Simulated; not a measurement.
Chalcopyrite CdSnP₂, treated with r²SCAN+rVV10 (plane waves, PAW).

Settings: plane-wave cutoff 560 eV, 8×8×8 k mesh, Fermi–Dirac smearing 0.01 eV, scalar-relativistic PAW data made under PBE.

Cell (relaxed at this level):

CdSnP₂ is taken in the tetragonal space group I-42d (No. 122), the chalcopyrite structure, Pearson symbol tI16. Conventional cell: a = b = 5.910 Å, c = 11.555 Å, α = β = γ = 90.00°. Cd on 4a is coordinated by 4 P at 2.565 Å (tetrahedral). Sn on 4b sees 4 P at 2.516 Å (tetrahedral). P on 8d has 2 Sn at 2.516 Å and 2 Cd at 2.565 Å (tetrahedral). (Neighbours: up to the widest gap in distance over summed covalent radii, below 1.35, at either atom; cation-cation and far metal-metal contacts left out.)
(The calculation used a cell of 8 atoms; values per cell refer to that cell.)

Question: Estimate the bulk modulus B0, band gap and pressure derivative B′ of the bulk modulus that the calculation returns.

Answer: 
* **bulk modulus B0**: 67.5 GPa
* **band gap**: 0.81 eV
* **pressure derivative B′ of the bulk modulus**: 4.6

Measured, for comparison: band gap 1.17 eV (temperature not stated, no zero-point or thermal correction, direct or pseudo-direct at Γ; as tabulated in Ghosh et al. (2024), arXiv:2401.16805).

Note: the relaxation could not lower the start's symmetry, so the cell can be a saddle point above a distorted one; the bulk modulus comes from volumes at which shape and atoms were relaxed.

Spin–orbit coupling is not included.

The computed numbers hold no vibrational or temperature effects.

The result took around 70 core-minutes (rough).
